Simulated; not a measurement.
BaO (rock salt, Fm-3m), PBE in a plane-wave PAW code, all energies at zero smearing, with the estimated change up to a 700 eV cutoff added, with one set of potentials and settings (totals compare only within such a set). Cell of 2 atoms (1 Ba, 1 O): -6519.552 eV.

| element | reference phase | E (eV/atom) |
|---|---|---|
| Ba | Im-3m, 1 atoms in the cell | -5949.5401 |
| O | C2/m, 4 atoms in the cell, spin-polarised | -565.0000 |

Formation energy per atom, worked out: (-6519.552 − 1×(-5949.5401) − 1×(-565.0000))/2 = -2.506 eV/atom (-242 kJ per mol of atoms), at 0 K, without zero-point energy or fitted corrections.

Measured, for comparison: ΔH_f (eV/atom) -2.84 [room temperature; 298 K; as given in arXiv:1811.08952] against -2.51. The calculation is for a static lattice.

Symmetry was held in the PBE relaxation. The references are the lowest solids computed at this level, not always the standard phases (solids in place of the gases). Scalar-relativistic: spin–orbit coupling is off unless named, which matters more the heavier the elements.

Potentials: the later of the program's two PAW sets.
